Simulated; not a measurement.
**HO+ (singlet): trial inputs and their diagnosis at distance O1–H2 = 1.926 Å**

3 inputs are run for HO+ (singlet) as typed; the log has to tell whether the result can be used and what must change.

Method: the settings change from run to run; program: unnamed code, Gaussian basis.

30 further runs of the same task are left out: 2 for a known fault of the program, 18 that didn't finish, 10 set aside as unsound or not needed.

### 1 The system

The geometry derives from a PBE0/def2-TZVP stationary point (not a proven minimum). One bond is set to the value named and the two fragments are kept rigid.

2 atoms, charge 1, spin multiplicity 1.

Atoms are counted from 1 here; the program's logs count them from 0.

No contacts short enough for the rule that draws bonds.

### 2 Try 1

Contents of in.yaml:

```yaml
crystal:
  periodic: [false, false, false]
  atoms:
    - {symbol: O, position_ang: [0.000000, 0.000000, 0.000000]}
    - {symbol: H, position_ang: [0.000000, 0.000000, 1.926000]}
basis:
  gaussian: {orbitals: aug-cc-pVDZ, fitting: {mean_field: def2-universal-jkfit}}
total_charge: 1
correlation: {method: fic_mrcisd_q, electrons: valence, active_space: {window: {electrons: 2, orbitals: 2}, states: [{multiplicity: 1, weights: [1, 1]}], root: 2}}
```

Run with:

```
$ dft run in.yaml --threads 1 --pin off --events-out ev --progress --plain --max-ram 2393MiB
```

Log:

```text
Error: the active space averages no state 2, counted from zero
```

It took 0.03 s on 1 thread of Arm Neoverse V1, shared host.

What is wrong: The run was refused. The root asked for lies beyond the states averaged. Fix: average more states or name a lower root.

### 3 Try 2

Contents of in.yaml:

```yaml
crystal:
  periodic: [false, false, false]
  atoms:
    - {symbol: O, position_ang: [0.000000, 0.000000, 0.000000]}
    - {symbol: H, position_ang: [0.000000, 0.000000, 1.926000]}
basis:
  gaussian: {orbitals: aug-cc-pVDZ}
total_charge: 1
correlation: {method: fic_mrcisd_q, electrons: outside_noble_gas, active_space: {window: {electrons: 2, orbitals: 2}, states: [{multiplicity: 1, weights: []}]}}
scf: {lower_state_search: off}
```

The command is unchanged.

Log:

```text
Error: set 0 has no weights, but each of its states needs one positive weight
```

Wall time 0.03 s (1 thread of Arm Neoverse V1, shared host).

**Diagnosis.** The run was refused. The list of states asked for (weights, spin or count) can't be met. To mend it, mend what the message names.

### 4 Try 3

Contents of in.yaml:

```yaml
crystal:
  periodic: [false, false, false]
  atoms:
    - {symbol: O, position_ang: [0.000000, 0.000000, 0.000000]}
    - {symbol: H, position_ang: [0.000000, 0.000000, 1.926000]}
basis:
  gaussian: {orbitals: def2-SVPD}
total_charge: 1
correlation: {active_space: {window: {electrons: 2, orbitals: 2}, states: [{multiplicity: 1, irrep: E1u, weights: [1]}]}}
```

Same command.

Log:

```text
Functional definition: HF
  name "HF"
  cite "Fock, Z. Phys. 61, 126 (1930) doi:10.1007/BF01340294"
  parent pbe
  exchange = exact_x
  correlation = 0
456 factors; integrals over basis functions are off by at most 1.5e-7 eV
mean field evaluation 1: about -2029.7071 eV, gradient 2.6e1 eV
mean field evaluation 2: about -2029.7088 eV, gradient 2.6e1 eV
mean field evaluation 4: about -2031.4153 eV, gradient 1.1e0 eV
mean field evaluation 8: about -2031.4252 eV, gradient 6.1e-5 eV
mean field evaluation 16: about -2031.4326 eV, gradient 5.3e-2 eV
mean field -2031.42522179 eV, -74.6534999512 hartree, gradient 2.6e-6 eV, S^2 0.000000; 2 other end points of the search recorded, 0 dependent functions left out
reference -2031.42522179 eV, -74.6534999512 hartree; 4, 4 occupied and 27, 27 virtual orbitals, 456 factors
Error: the irrep E1u is not accepted for these orbitals, which take A1, B1, B2, A2, or 1 to 4
```

Run time: 0.15 s. Hardware: 1 thread of Arm Neoverse V1, shared host.

What is wrong: The run stopped with an error. The symmetry label isn't in the molecule's group. To mend it, name an irrep that the log lists.

### 5 Summary

| try | level | ended | cause | time |
| --- | --- | --- | --- | --- |
| 1 | MRCISD+Q(2,2)/aug-cc-pVDZ | refused | the root asked for lies beyond the states averaged | 0.03 s |
| 2 | MRCISD+Q(2,2)/aug-cc-pVDZ | refused | the list of states asked for (weights, spin or count) can't be met | 0.03 s |
| 3 | CASSCF(2,2)/def2-SVPD | stopped by an error | the symmetry label isn't in the molecule's group | 0.15 s |

2 refused, 1 stopped by an error.
